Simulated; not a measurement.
System: rock-salt RbF. Method: r²SCANh (PAW).

Numerical settings: plane-wave cutoff 520 eV, 8×8×8 k mesh, Fermi–Dirac smearing 0.01 eV, scalar-relativistic PAW data made under PBE.

The cell is scaled about its equilibrium volume:

```csv
V (Å³/atom),P (GPa),direct gap at Γ (eV),smallest gap on the k mesh (eV)
21.158,1.78,7.749,7.555
21.715,0.82,7.607,7.449
22.175,0.13,7.495,7.364
22.828,-0.72,7.345,7.248
23.385,-1.33,7.224,7.153
```

The fundamental gap (7.35 eV at the equilibrium volume, on the SCF mesh) lies elsewhere than Γ–Γ.

Measured, for comparison: band gap 10.3 eV (temperature not stated, no zero-point or thermal correction; as tabulated in Aguado et al. (1998), arXiv:cond-mat/9809176).

Spin–orbit coupling is not included.

The program is an electronic-structure code.
